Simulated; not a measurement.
# Γ–Γ gap of rock-salt ScN: levels of theory against measurement

Reference value: 3.75 eV (measured, temperature not stated, no zero-point or thermal correction, not to be confused with the smaller direct gap at X, measured near 2.15 eV; as tabulated in Mu et al. (2021), arXiv:2105.07323).

Task: What do revPBE, rVV10, r²SCAN-D4, r²SCAN0, Hartree–Fock give, and how far is each from the reference?

Result: 
| level (code) | value (eV) | cell (Å³/atom) | difference (eV) |
|---|---|---|---|
| revPBE | 2.43 | 11.67 | -1.32 |
| rVV10 | 2.37 | 11.62 | -1.38 |
| r²SCAN-D4 | 2.83 | 11.27 | -0.92 |
| r²SCAN0 | 4.73 | 11.40 | +0.98 |
| Hartree–Fock | 11.72 | 11.40 | +7.97 |

Semilocal Kohn–Sham gaps run low as a rule, and all computed gaps are for a static lattice, while measured ones hold electron–phonon shifts unless said otherwise.  Values are at the level's own relaxed cell; r²SCAN0 at the measured cell; Hartree–Fock at the measured cell. Cutoffs and k meshes differ between the levels. The program's density-functional and Hartree–Fock values are scalar-relativistic unless marked +SOC, with PAW data made under PBE.

Differences are worked out from the printed values.

The program is a first-principles code.
